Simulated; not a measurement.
**H₂Cl (doublet): r2SCANh, wB97M-V, B2PLYP over a scan of the distance Cl1–H2 along a hydrogen transfer, cc-pVDZ**

How well do these functionals follow the top wave-function level for H₂Cl (doublet) over a scan of the distance Cl1–H2 along a hydrogen transfer?

Program: an electronic-structure code, Gaussian basis. Level of theory: cc-pVDZ, all electrons in the functionals, frozen cores in the correlation of double hybrids and RPA. These are calculated values, not measurements.

Plan: r2SCANh, wB97M-V, B2PLYP, at 1.189 Å; 1.279 Å; 1.320 Å; 1.362 Å; 1.403 Å; 1.445 Å; 1.486 Å; 1.528 Å; 1.569 Å.

### Step 1. The system

The geometry derives from fragments relaxed apart (PBE0/def2-TZVP) and kept rigid, so it is no stationary point. A hydrogen atom is moved between rigid fragments.

3 atoms, charge 0, spin multiplicity 2.

Atoms are counted from 1 here; the program's logs count them from 0.

Bond lengths: Cl1–H2 1.279 Å.

No dispersion term is added; wB97M-V holds VV10 nonlocal correlation.

The geometry shown and the zero of energy belong to the point 1.279 Å. The yardstick, FCI, and other wave-function levels (R restricted, U unrestricted, valence and pair active spaces) come from earlier runs.

### Step 2. r2SCANh, 1.189 Å

in.yaml

```yaml
crystal:
  periodic: [false, false, false]
  atoms:
    - {symbol: Cl, position_ang: [0.000000, 0.000000, -1.167667]}
    - {symbol: H, position_ang: [0.000000, 0.000000, 0.021333]}
    - {symbol: H, position_ang: [0.000000, 0.000000, 1.146333]}
basis:
  gaussian: {orbitals: cc-pVDZ}
magnetization: {spin_polarized: true, initial_magnetization: 1}
hamiltonian: {xc: {name: r2SCANh}}
```

Started as:

```sh
$ dft run in.yaml --threads 1 --pin off --events-out ev --progress --plain --max-ram 3968MiB --backend cpu
```

The program printed, shortened:

```text
Functional definition: r2SCANh
  name "r2SCANh"
  cite "Bursch, Neugebauer, Ehlert & Grimme, J. Chem. Phys. 156, 134105 (2022) doi:10.1063/5.0086040"
  cite "Furness, Kaplan, Ning, Perdew & Sun, J. Phys. Chem. Lett. 11, 8208 (2020) doi:10.1021/acs.jpclett.0c02405"
  cite "Furness, Kaplan, Ning, Perdew & Sun, J. Phys. Chem. Lett. 11, 9248 (2020) doi:10.1021/acs.jpclett.0c03077"
  parent r2scan
[...]
282 factors; integrals over basis functions are off by at most 9.8e-4 eV
[...]
mean field -12551.41071374 eV, -461.2558360780 hartree, gradient 2.4e-5 eV, S^2 0.752757; 0 other end points of the search recorded, 0 dependent functions left out
reference -12551.41071969 eV, -461.2558362968 hartree; 10, 9 occupied and 18, 19 virtual orbitals, 282 factors
Total energy: -12551.41071969 eV, -461.2558362968 hartree
```

Run time: 0.76 s. Hardware: 1 thread of AMD EPYC 7R13, shared host.

From the report: ⟨S²⟩ of the determinant 0.753 (pure doublet: 0.75).

### Step 3. r2SCANh, 1.279 Å

in.yaml

```yaml
crystal:
  periodic: [false, false, false]
  atoms:
    - {symbol: Cl, position_ang: [0.000000, 0.000000, -1.197600]}
    - {symbol: H, position_ang: [0.000000, 0.000000, 0.081200]}
    - {symbol: H, position_ang: [0.000000, 0.000000, 1.116400]}
basis:
  gaussian: {orbitals: cc-pVDZ}
magnetization: {spin_polarized: true, initial_magnetization: 1}
hamiltonian: {xc: {name: r2SCANh}}
```

Launched as before.

The program printed, shortened:

```text
Functional definition: r2SCANh
  name "r2SCANh"
  cite "Bursch, Neugebauer, Ehlert & Grimme, J. Chem. Phys. 156, 134105 (2022) doi:10.1063/5.0086040"
  cite "Furness, Kaplan, Ning, Perdew & Sun, J. Phys. Chem. Lett. 11, 8208 (2020) doi:10.1021/acs.jpclett.0c02405"
  cite "Furness, Kaplan, Ning, Perdew & Sun, J. Phys. Chem. Lett. 11, 9248 (2020) doi:10.1021/acs.jpclett.0c03077"
  parent r2scan
[...]
282 factors; integrals over basis functions are off by at most 1.1e-3 eV
[...]
mean field -12551.72955294 eV, -461.2675532028 hartree, gradient 2.5e-5 eV, S^2 0.754734; 0 other end points of the search recorded, 0 dependent functions left out
reference -12551.72955881 eV, -461.2675534185 hartree; 10, 9 occupied and 18, 19 virtual orbitals, 282 factors
Total energy: -12551.72955881 eV, -461.2675534185 hartree
```

It took 0.79 s on 1 thread of AMD EPYC 7R13, shared host.

From the report: ⟨S²⟩ of the determinant 0.755 (pure doublet: 0.75).

### Step 4. r2SCANh, 1.320 Å

in.yaml

```yaml
crystal:
  periodic: [false, false, false]
  atoms:
    - {symbol: Cl, position_ang: [0.000000, 0.000000, -1.211333]}
    - {symbol: H, position_ang: [0.000000, 0.000000, 0.108667]}
    - {symbol: H, position_ang: [0.000000, 0.000000, 1.102667]}
basis:
  gaussian: {orbitals: cc-pVDZ}
magnetization: {spin_polarized: true, initial_magnetization: 1}
hamiltonian: {xc: {name: r2SCANh}}
```

Launched as before.

The program printed, shortened:

```text
Functional definition: r2SCANh
  name "r2SCANh"
  cite "Bursch, Neugebauer, Ehlert & Grimme, J. Chem. Phys. 156, 134105 (2022) doi:10.1063/5.0086040"
  cite "Furness, Kaplan, Ning, Perdew & Sun, J. Phys. Chem. Lett. 11, 8208 (2020) doi:10.1021/acs.jpclett.0c02405"
  cite "Furness, Kaplan, Ning, Perdew & Sun, J. Phys. Chem. Lett. 11, 9248 (2020) doi:10.1021/acs.jpclett.0c03077"
  parent r2scan
[...]
282 factors; integrals over basis functions are off by at most 1.2e-3 eV
[...]
mean field -12551.79904659 eV, -461.2701070472 hartree, gradient 5.1e-6 eV, S^2 0.755841; 0 other end points of the search recorded, 0 dependent functions left out
reference -12551.79905240 eV, -461.2701072606 hartree; 10, 9 occupied and 18, 19 virtual orbitals, 282 factors
Total energy: -12551.79905240 eV, -461.2701072606 hartree
```

Wall time 0.76 s (1 thread of AMD EPYC 7R13, shared host).

From the report: ⟨S²⟩ of the determinant 0.756 (pure doublet: 0.75).

From 1.279 Å: -1.6 kcal/mol.

### Step 5. r2SCANh, 1.362 Å

in.yaml

```yaml
crystal:
  periodic: [false, false, false]
  atoms:
    - {symbol: Cl, position_ang: [0.000000, 0.000000, -1.225333]}
    - {symbol: H, position_ang: [0.000000, 0.000000, 0.136667]}
    - {symbol: H, position_ang: [0.000000, 0.000000, 1.088667]}
basis:
  gaussian: {orbitals: cc-pVDZ}
magnetization: {spin_polarized: true, initial_magnetization: 1}
hamiltonian: {xc: {name: r2SCANh}}
```

Launched as before.

The program printed, shortened:

```text
Functional definition: r2SCANh
  name "r2SCANh"
  cite "Bursch, Neugebauer, Ehlert & Grimme, J. Chem. Phys. 156, 134105 (2022) doi:10.1063/5.0086040"
  cite "Furness, Kaplan, Ning, Perdew & Sun, J. Phys. Chem. Lett. 11, 8208 (2020) doi:10.1021/acs.jpclett.0c02405"
  cite "Furness, Kaplan, Ning, Perdew & Sun, J. Phys. Chem. Lett. 11, 9248 (2020) doi:10.1021/acs.jpclett.0c03077"
  parent r2scan
[...]
280 factors; integrals over basis functions are off by at most 1.4e-3 eV
[...]
mean field -12551.84004672 eV, -461.2716137743 hartree, gradient 3.4e-5 eV, S^2 0.756949; 0 other end points of the search recorded, 0 dependent functions left out
reference -12551.84005245 eV, -461.2716139847 hartree; 10, 9 occupied and 18, 19 virtual orbitals, 280 factors
Total energy: -12551.84005245 eV, -461.2716139847 hartree
```

Run time: 0.79 s. Hardware: 1 thread of AMD EPYC 7R13, shared host.

From the report: ⟨S²⟩ of the determinant 0.757 (pure doublet: 0.75).

From 1.279 Å: -2.5 kcal/mol.

### Step 6. r2SCANh, 1.403 Å

in.yaml

```yaml
crystal:
  periodic: [false, false, false]
  atoms:
    - {symbol: Cl, position_ang: [0.000000, 0.000000, -1.239000]}
    - {symbol: H, position_ang: [0.000000, 0.000000, 0.164000]}
    - {symbol: H, position_ang: [0.000000, 0.000000, 1.075000]}
basis:
  gaussian: {orbitals: cc-pVDZ}
magnetization: {spin_polarized: true, initial_magnetization: 1}
hamiltonian: {xc: {name: r2SCANh}}
```

Launched as before.

The program printed, shortened:

```text
Functional definition: r2SCANh
  name "r2SCANh"
  cite "Bursch, Neugebauer, Ehlert & Grimme, J. Chem. Phys. 156, 134105 (2022) doi:10.1063/5.0086040"
  cite "Furness, Kaplan, Ning, Perdew & Sun, J. Phys. Chem. Lett. 11, 8208 (2020) doi:10.1021/acs.jpclett.0c02405"
  cite "Furness, Kaplan, Ning, Perdew & Sun, J. Phys. Chem. Lett. 11, 9248 (2020) doi:10.1021/acs.jpclett.0c03077"
  parent r2scan
[...]
280 factors; integrals over basis functions are off by at most 1.5e-3 eV
[...]
mean field -12551.86032527 eV, -461.2723589970 hartree, gradient 4.1e-5 eV, S^2 0.757824; 0 other end points of the search recorded, 0 dependent functions left out
reference -12551.86033090 eV, -461.2723592042 hartree; 10, 9 occupied and 18, 19 virtual orbitals, 280 factors
Total energy: -12551.86033090 eV, -461.2723592042 hartree
```

Wall time 0.82 s (1 thread of AMD EPYC 7R13, shared host).

From the report: ⟨S²⟩ of the determinant 0.758 (pure doublet: 0.75).

From 1.279 Å: -3.0 kcal/mol.

### Step 7. r2SCANh, 1.445 Å

in.yaml

```yaml
crystal:
  periodic: [false, false, false]
  atoms:
    - {symbol: Cl, position_ang: [0.000000, 0.000000, -1.253000]}
    - {symbol: H, position_ang: [0.000000, 0.000000, 0.192000]}
    - {symbol: H, position_ang: [0.000000, 0.000000, 1.061000]}
basis:
  gaussian: {orbitals: cc-pVDZ}
magnetization: {spin_polarized: true, initial_magnetization: 1}
hamiltonian: {xc: {name: r2SCANh}}
```

Same command.

The program printed, shortened:

```text
Functional definition: r2SCANh
  name "r2SCANh"
  cite "Bursch, Neugebauer, Ehlert & Grimme, J. Chem. Phys. 156, 134105 (2022) doi:10.1063/5.0086040"
  cite "Furness, Kaplan, Ning, Perdew & Sun, J. Phys. Chem. Lett. 11, 8208 (2020) doi:10.1021/acs.jpclett.0c02405"
  cite "Furness, Kaplan, Ning, Perdew & Sun, J. Phys. Chem. Lett. 11, 9248 (2020) doi:10.1021/acs.jpclett.0c03077"
  parent r2scan
[...]
280 factors; integrals over basis functions are off by at most 1.3e-3 eV
[...]
mean field -12551.86618448 eV, -461.2725743191 hartree, gradient 6.4e-5 eV, S^2 0.758321; 0 other end points of the search recorded, 0 dependent functions left out
reference -12551.86619003 eV, -461.2725745230 hartree; 10, 9 occupied and 18, 19 virtual orbitals, 280 factors
Total energy: -12551.86619003 eV, -461.2725745230 hartree
```

Run time: 0.79 s. Hardware: 1 thread of AMD EPYC 7R13, shared host.

From the report: ⟨S²⟩ of the determinant 0.758 (pure doublet: 0.75).

From 1.279 Å: -3.2 kcal/mol.

### Step 8. r2SCANh, 1.486 Å

in.yaml

```yaml
crystal:
  periodic: [false, false, false]
  atoms:
    - {symbol: Cl, position_ang: [0.000000, 0.000000, -1.266667]}
    - {symbol: H, position_ang: [0.000000, 0.000000, 0.219333]}
    - {symbol: H, position_ang: [0.000000, 0.000000, 1.047333]}
basis:
  gaussian: {orbitals: cc-pVDZ}
magnetization: {spin_polarized: true, initial_magnetization: 1}
hamiltonian: {xc: {name: r2SCANh}}
```

Same command.

The program printed, shortened:

```text
Functional definition: r2SCANh
  name "r2SCANh"
  cite "Bursch, Neugebauer, Ehlert & Grimme, J. Chem. Phys. 156, 134105 (2022) doi:10.1063/5.0086040"
  cite "Furness, Kaplan, Ning, Perdew & Sun, J. Phys. Chem. Lett. 11, 8208 (2020) doi:10.1021/acs.jpclett.0c02405"
  cite "Furness, Kaplan, Ning, Perdew & Sun, J. Phys. Chem. Lett. 11, 9248 (2020) doi:10.1021/acs.jpclett.0c03077"
  parent r2scan
[...]
280 factors; integrals over basis functions are off by at most 1.1e-3 eV
[...]
mean field -12551.85751817 eV, -461.2722558382 hartree, gradient 1.6e-5 eV, S^2 0.758331; 0 other end points of the search recorded, 0 dependent functions left out
reference -12551.85752364 eV, -461.2722560393 hartree; 10, 9 occupied and 18, 19 virtual orbitals, 280 factors
Total energy: -12551.85752364 eV, -461.2722560393 hartree
```

Wall time 0.82 s (1 thread of AMD EPYC 7R13, shared host).

From the report: ⟨S²⟩ of the determinant 0.758 (pure doublet: 0.75).

From 1.279 Å: -3.0 kcal/mol.

### Step 9. r2SCANh, 1.528 Å

in.yaml

```yaml
crystal:
  periodic: [false, false, false]
  atoms:
    - {symbol: Cl, position_ang: [0.000000, 0.000000, -1.280667]}
    - {symbol: H, position_ang: [0.000000, 0.000000, 0.247333]}
    - {symbol: H, position_ang: [0.000000, 0.000000, 1.033333]}
basis:
  gaussian: {orbitals: cc-pVDZ}
magnetization: {spin_polarized: true, initial_magnetization: 1}
hamiltonian: {xc: {name: r2SCANh}}
```

Launched as before.

The program printed, shortened:

```text
Functional definition: r2SCANh
  name "r2SCANh"
  cite "Bursch, Neugebauer, Ehlert & Grimme, J. Chem. Phys. 156, 134105 (2022) doi:10.1063/5.0086040"
  cite "Furness, Kaplan, Ning, Perdew & Sun, J. Phys. Chem. Lett. 11, 8208 (2020) doi:10.1021/acs.jpclett.0c02405"
  cite "Furness, Kaplan, Ning, Perdew & Sun, J. Phys. Chem. Lett. 11, 9248 (2020) doi:10.1021/acs.jpclett.0c03077"
  parent r2scan
[...]
280 factors; integrals over basis functions are off by at most 1.1e-3 eV
[...]
mean field -12551.82831393 eV, -461.2711826020 hartree, gradient 1.6e-5 eV, S^2 0.757915; 0 other end points of the search recorded, 0 dependent functions left out
reference -12551.82831935 eV, -461.2711828013 hartree; 10, 9 occupied and 18, 19 virtual orbitals, 280 factors
Total energy: -12551.82831935 eV, -461.2711828013 hartree
```

It took 0.76 s on 1 thread of AMD EPYC 7R13, shared host.

From the report: ⟨S²⟩ of the determinant 0.758 (pure doublet: 0.75).

From 1.279 Å: -2.3 kcal/mol.

### Step 10. r2SCANh, 1.569 Å

in.yaml

```yaml
crystal:
  periodic: [false, false, false]
  atoms:
    - {symbol: Cl, position_ang: [0.000000, 0.000000, -1.294333]}
    - {symbol: H, position_ang: [0.000000, 0.000000, 0.274667]}
    - {symbol: H, position_ang: [0.000000, 0.000000, 1.019667]}
basis:
  gaussian: {orbitals: cc-pVDZ}
magnetization: {spin_polarized: true, initial_magnetization: 1}
hamiltonian: {xc: {name: r2SCANh}}
```

The command is unchanged.

The program printed, shortened:

```text
Functional definition: r2SCANh
  name "r2SCANh"
  cite "Bursch, Neugebauer, Ehlert & Grimme, J. Chem. Phys. 156, 134105 (2022) doi:10.1063/5.0086040"
  cite "Furness, Kaplan, Ning, Perdew & Sun, J. Phys. Chem. Lett. 11, 8208 (2020) doi:10.1021/acs.jpclett.0c02405"
  cite "Furness, Kaplan, Ning, Perdew & Sun, J. Phys. Chem. Lett. 11, 9248 (2020) doi:10.1021/acs.jpclett.0c03077"
  parent r2scan
[...]
280 factors; integrals over basis functions are off by at most 1.2e-3 eV
[...]
mean field -12551.76882736 eV, -461.2689965111 hartree, gradient 1.4e-5 eV, S^2 0.757248; 1 other end points of the search recorded, 0 dependent functions left out
reference -12551.76883277 eV, -461.2689967098 hartree; 10, 9 occupied and 18, 19 virtual orbitals, 280 factors
Total energy: -12551.76883277 eV, -461.2689967098 hartree
```

Wall time 0.79 s (1 thread of AMD EPYC 7R13, shared host).

From the report: ⟨S²⟩ of the determinant 0.757 (pure doublet: 0.75).

From 1.279 Å: -0.9 kcal/mol.

### Step 11. wB97M-V, 1.189 Å

in.yaml

```yaml
crystal:
  periodic: [false, false, false]
  atoms:
    - {symbol: Cl, position_ang: [0.000000, 0.000000, -1.167667]}
    - {symbol: H, position_ang: [0.000000, 0.000000, 0.021333]}
    - {symbol: H, position_ang: [0.000000, 0.000000, 1.146333]}
basis:
  gaussian: {orbitals: cc-pVDZ}
magnetization: {spin_polarized: true, initial_magnetization: 1}
hamiltonian: {xc: {name: wB97M-V}}
output: {forces: true, orbitals: {seedname: orbitals}}
```

Same command.

The program printed:

```text
Functional definition: wB97M-V
  name "wB97M-V"
  cite "Mardirossian & Head-Gordon, J. Chem. Phys. 144, 214110 (2016) doi:10.1063/1.4952647"
  cite "Becke, J. Chem. Phys. 107, 8554 (1997) doi:10.1063/1.475007"
  cite "Vydrov & Van Voorhis, J. Chem. Phys. 133, 244103 (2010) doi:10.1063/1.3521275"
  # Of w^i u^j: cxij and so on, Table III.
  parameter omega = 0.3/bohr
  parameter cx = 0.15
  parameter cx01 = 1.007
  parameter cx10 = 0.259
  parameter css00 = 0.443
  parameter css04 = -1.437
  parameter css10 = -4.535
  parameter css20 = -3.390
  parameter css43 = 4.278
  parameter cos00 = 1.000
  parameter cos10 = 1.358
  parameter cos20 = 2.924
  parameter cos21 = -8.812
  parameter cos60 = -1.390
  parameter cos61 = 9.142
  parameter b = 6.0
  parameter c = 0.01
  gx(w, u) = 1 - cx + cx01*u + cx10*w
  gss(w, u) = css00 + css04*u^4 + css10*w + css20*w^2 + css43*w^4*u^3
  gos(w, u) = cos00 + cos10*w + (cos20 + cos21*u)*w^2 + (cos60 + cos61*u)*w^6
  exchange = spin_sum(e_x_unif_sr(omega)*gx(b97_w, b97_u_x)) + cx*exact_x_sr(omega) + exact_x_lr(omega)
  correlation = spin_sum(e_c_pw_mod_same_spin*gss(b97_w, b97_u_same))
      + integral(e_c_pw_mod_opposite_spin*gos(b97_w_opposite, b97_u_opposite)) + vv10(b, c)
282 factors; integrals over basis functions are off by at most 9.8e-4 eV
81 factors; integrals over basis functions are off by at most 2.7e-5 eV
mean field evaluation 1: about -12550.6619 eV, gradient 6.9e0 eV
mean field evaluation 2: about -12550.9959 eV, gradient 3.2e0 eV
mean field evaluation 4: about -12551.0712 eV, gradient 2.2e-1 eV
mean field evaluation 8: about -12551.1068 eV, gradient 3.6e-2 eV
mean field evaluation 16: about -12551.1068 eV, gradient 1.1e-5 eV
mean field -12551.10680520 eV, -461.2446676453 hartree, gradient 1.1e-5 eV, S^2 0.751893; 0 other end points of the search recorded, 0 dependent functions left out
the calculation of the forces begins
reference -12551.10682725 eV, -461.2446684558 hartree; 10, 9 occupied and 18, 19 virtual orbitals, 282 factors
Total energy: -12551.10682725 eV, -461.2446684558 hartree
Atom 0 at     0.000000     0.000000    -1.167667 Å, force     0.000000    -0.000000    -6.400886 eV/Å
Atom 1 at     0.000000     0.000000     0.021333 Å, force    -0.000000     0.000000     5.110924 eV/Å
Atom 2 at     0.000000     0.000000     1.146333 Å, force    -0.000000     0.000000     1.289961 eV/Å
Dipole moment:     0.000000    -0.000000     0.266780 e Å
```

Wall time 1.6 s (1 thread of AMD EPYC 7R13, shared host).

From the report: ⟨S²⟩ of the determinant 0.752 (pure doublet: 0.75).

(Continued in part 2 of 3.)
